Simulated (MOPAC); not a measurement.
MOPAC input (PM3):

```
PM3 FORCE THERMO(298,298) PRECISE LET CHARGE=-1 GEO-OK AUX(PRECISION=9) THREADS=1
C4H5

C     0.00079294 1   -0.00921762 1    0.40736609 1
C    -0.00026667 1   -0.77351478 1   -0.84860623 1
C    -0.00287325 1    0.73870221 1   -0.86866363 1
C     0.00326845 1   -0.07086805 1    1.70210939 1
H    -0.89410946 1   -1.31987919 1   -1.17090495 1
H     0.89424057 1   -1.31685066 1   -1.17421584 1
H     0.88959966 1    1.27700766 1   -1.20685382 1
H    -0.89841417 1    1.27397956 1   -1.20355604 1
H     0.00277408 1    0.85628404 1    2.27346565 1
```

Output:

```
 *******************************************************************************
 **                                                                           **
 **                              MOPAC v23.2.5                                **
 **                                                                           **
 *******************************************************************************
 ** MOPAC's Digital Object Identifier: https://doi.org/10.5281/zenodo.6511958 **
 **                                                                           **
 ** Please cite the open-source release paper for use of this MOPAC version:  **
 ** J. E. Moussa and J. J. P. Stewart (2026)                                  **
 ** MOPAC: An open-source semiempirical molecular orbital program             **
 ** J. Open Source Softw., 11(119), 8025, https://doi.org/10.21105/joss.08025 **
 *******************************************************************************

                              PM3 CALCULATION RESULTS

 *******************************************************************************
 *  PM3        - The PM3 Hamiltonian to be used
 *  GEO-OK     - OVERRIDE INTERATOMIC DISTANCE AND OTHER SAFETY CHECKS
 *
 *
 *
 *                 CHARGE ON SYSTEM = -1
 *
 *
 *
 *  LET        - OVERRIDE SOME SAFETY CHECKS
 *  PRECISE    - TIGHTER CRITERIA TO BE USED
 *  FORCE      - FORCE CALCULATION SPECIFIED
 *  AUX        - OUTPUT AUXILIARY INFORMATION
 *  THERMO     - THERMODYNAMIC QUANTITIES TO BE CALCULATED
 *******************************************************************************
PM3 FORCE THERMO(298,298) PRECISE LET CHARGE=-1 GEO-OK AUX(PRECISION=9) THREADS=1
 C4H5

   ATOM   CHEMICAL          X               Y               Z
  NUMBER   SYMBOL      (ANGSTROMS)     (ANGSTROMS)     (ANGSTROMS)

     1       C          0.00079294  *  -0.00921762  *   0.40736609  *
     2       C         -0.00026667  *  -0.77351478  *  -0.84860623  *
     3       C         -0.00287325  *   0.73870221  *  -0.86866363  *
     4       C          0.00326845  *  -0.07086805  *   1.70210939  *
     5       H         -0.89410946  *  -1.31987919  *  -1.17090495  *
     6       H          0.89424057  *  -1.31685066  *  -1.17421584  *
     7       H          0.88959966  *   1.27700766  *  -1.20685382  *
     8       H         -0.89841417  *   1.27397956  *  -1.20355604  *
     9       H          0.00277408  *   0.85628404  *   2.27346565  *

          CARTESIAN COORDINATES

    NO.       ATOM           X           Y           Z

     1         C          0.0008     -0.0092      0.4074
     2         C         -0.0003     -0.7735     -0.8486
     3         C         -0.0029      0.7387     -0.8687
     4         C          0.0033     -0.0709      1.7021
     5         H         -0.8941     -1.3199     -1.1709
     6         H          0.8942     -1.3169     -1.1742
     7         H          0.8896      1.2770     -1.2069
     8         H         -0.8984      1.2740     -1.2036
     9         H          0.0028      0.8563      2.2735
[...]
 FORCE CONSTANT     12.8284

 VIBRATION         17   11A'         ATOM PAIR     ENERGY CONTRIBUTION    RADIAL
 FREQUENCY          3024.09         C 4 -- H 9         +97.6% ( 99.6%)     99.4%
 TRANSITION DIPOLE   0.5954         C 1 -- C 4          +2.1% ( 14.5%)     59.6%
 TRAVEL (Ang.)       0.1553         C 1 -- C 3          +0.1% (  3.7%)     90.9%
 REDUCED MASS        0.9240         C 1 -- C 2          +0.1% (  3.6%)     60.5%
 EFFECTIVE MASS      1.6141
 FORCE CONSTANT      4.9788

 VIBRATION         18    7A"         ATOM PAIR     ENERGY CONTRIBUTION    RADIAL
 FREQUENCY          3052.59         C 2 -- H 6         +28.7% ( 55.5%)     97.1%
 TRANSITION DIPOLE   0.0214         C 2 -- H 5         +28.7% ( 55.5%)     97.1%
 TRAVEL (Ang.)       0.2882         C 3 -- H 7         +20.2% ( 46.6%)     97.1%
 REDUCED MASS        0.2659         C 3 -- H 8         +20.2% ( 46.6%)     97.1%
 EFFECTIVE MASS      1.5337
 FORCE CONSTANT      1.4599

 VIBRATION         19    8A"         ATOM PAIR     ENERGY CONTRIBUTION    RADIAL
 FREQUENCY          3070.16         C 3 -- H 7         +28.8% ( 55.3%)     97.3%
 TRANSITION DIPOLE   0.3645         C 3 -- H 8         +28.8% ( 55.3%)     97.3%
 TRAVEL (Ang.)       0.2865         C 2 -- H 5         +20.2% ( 46.3%)     97.3%
 REDUCED MASS        0.2676         C 2 -- H 6         +20.2% ( 46.3%)     97.3%
 EFFECTIVE MASS      1.5349
 FORCE CONSTANT      1.4863

 VIBRATION         20   12A'         ATOM PAIR     ENERGY CONTRIBUTION    RADIAL
 FREQUENCY          3111.30         C 2 -- H 6         +49.1% ( 69.5%)     96.9%
 TRANSITION DIPOLE   0.1662         C 2 -- H 5         +49.1% ( 69.5%)     96.9%
 TRAVEL (Ang.)       0.2121         C 2 -- C 3          +0.8% (  9.1%)     79.6%
 REDUCED MASS        0.4818         C 1 -- C 2          +0.8% (  8.8%)     77.9%
 EFFECTIVE MASS      1.2890
 FORCE CONSTANT      2.7481

 VIBRATION         21   13A'         ATOM PAIR     ENERGY CONTRIBUTION    RADIAL
 FREQUENCY          3113.74         C 3 -- H 7         +49.1% ( 69.4%)     97.0%
 TRANSITION DIPOLE   0.1339         C 3 -- H 8         +49.1% ( 69.4%)     97.0%
 TRAVEL (Ang.)       0.2120         C 1 -- C 3          +0.7% (  8.6%)     78.1%
 REDUCED MASS        0.4817         C 2 -- C 3          +0.7% (  8.5%)     73.4%
 EFFECTIVE MASS      1.2773
 FORCE CONSTANT      2.7518

      SYMMETRY NUMBER FOR POINT-GROUP Cs  =  1

          SYSTEM IS A GROUND STATE

 C4H5

          MOLECULE IS NOT LINEAR

          THERE ARE 21 GENUINE VIBRATIONS IN THIS SYSTEM
          THIS THERMODYNAMICS CALCULATION IS LIMITED TO
          MOLECULES WHICH HAVE NO INTERNAL ROTATIONS

                    CALCULATED THERMODYNAMIC PROPERTIES
                                          *
   TEMP. (K)   PARTITION FUNCTION   H.O.F.    ENTHALPY  HEAT CAPACITY ENTROPY
                                   KCAL/MOL   CAL/MOLE    CAL/K/MOL  CAL/K/MOL

 298.00  VIB.     0.1676D+01                   782.8366     8.2301     3.6536
         ROT.     0.2914D+05                   888.2803     2.9808    23.4087
         INT.     0.4884D+05                  1671.1169    11.2109    27.0623
         TRA.     0.3739D+27                  1480.4672     4.9680    37.8280
         TOT.                       81.120    3151.5841    16.1789    64.8903

   *: NOTE: HEATS OF FORMATION ARE RELATIVE TO THE
            ELEMENTS IN THEIR STANDARD STATE AT 298K
              (=  Standard Enthalpy of Formation).

            Hvib:  Zero-point energy is not included.
                   frequencies of less than zero cm-1 are not included.
            Hrot = (3/2)RT
            Htra = (3/2)RT + pV = (5/2)RT

            Heat capacity is Cp, not Cv

          For more information, see: HTTP://OpenMOPAC.net/Manual/thermochemistry.html

           FORCE CONSTANT IN CARTESIAN COORDINATES (Millidynes/A)

    ATOM   CHEMICAL       X               Y               Z
   NUMBER   SYMBOL  FORCE CONSTANT  FORCE CONSTANT  FORCE CONSTANT

      1       C       14.917962        7.256507        1.923204
      2       C       10.032737        6.128241        8.153035
      3       C        4.425604       11.211883        8.129857
      4       C       12.564958        4.220940        0.788438
      5       H        1.826385        0.906386        3.780264
      6       H        1.826248        0.906423        3.780363
      7       H        0.475779        2.249832        3.788245
      8       H        0.475781        2.249911        3.788163
      9       H        4.186855        1.098633        0.307443

 **********************
 *                    *
 * JOB ENDED NORMALLY *
 *                    *
 **********************

 == MOPAC DONE ==
```

The dipole moment of an ion depends on the origin.
